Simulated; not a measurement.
With r²SCAN (plane waves, PAW), BaTiO3 in the cubic perovskite structure (Pm-3m) relaxes to a = 3.994 Å. Ba has 12 nearest neighbours from 2.82 Å (cuboctahedral); Ti has 6 nearest neighbours from 2.00 Å (octahedral). Its formation energy from the elements is -3.37 eV/atom, with no fitted shifts.

It is gapped at this level: 2.18 eV (indirect). The valence maximum lies at R and the conduction minimum at Γ. The screened hybrid HSE06 puts the gap at 3.21 eV. Gap from r²SCAN with spin–orbit coupling: 2.16 eV.

An equation-of-state fit gives a bulk modulus of 181 GPa. The relaxed-ion elastic constants in GPa are C11 = 315, C12 = 114, C44 = 133. The elastic constants imply a Debye temperature near 624 K. Perturbation theory gives ε∞ = 6.04. Born charges are Ba +2.74, Ti +7.21, O -3.32 e. The phonon dispersion is unstable, down to 227i cm⁻¹. Without the LO–TO term the highest mode at Γ lies at 472 cm⁻¹. Bader charges are Ba +1.57, Ti +2.32, O -1.30 e.

Measured, for comparison: gap (eV) 3.20 [temperature not stated; as given in Yu-ichiro Matsushita, Kazuma Nakamura, Atsushi Oshiyama, Physical Review B (2011), arXiv:1104.2769] against 2.18 (2.16 with spin–orbit coupling); HSE06 3.21; a (Å) 4.001 [high temperature; as given in Yubo Zhang, Jianwei Sun, John P. Perdew et al., Physical review. B. (2017), arXiv:1702.04817] against 3.994; B₀ (GPa) 162 [temperature not stated; as given in Yu-ichiro Matsushita, Kazuma Nakamura, Atsushi Oshiyama, Physical Review B (2011), arXiv:1104.2769] against 181. The calculation is for a static lattice.

This is a known high-temperature phase of the composition, computed here at zero pressure and temperature. Symmetry was held in the r²SCAN relaxation. The run is not spin-polarised. The references are the lowest solids computed at this level, not always the standard phases (solids in place of the gases). Spin–orbit coupling is left out wherever it is not named.

Potentials: the earlier of the program's two PAW sets. The files were generated under PBE; for other functionals the program regenerates the frozen cores, and for LDA and PBEsol the local potential too.
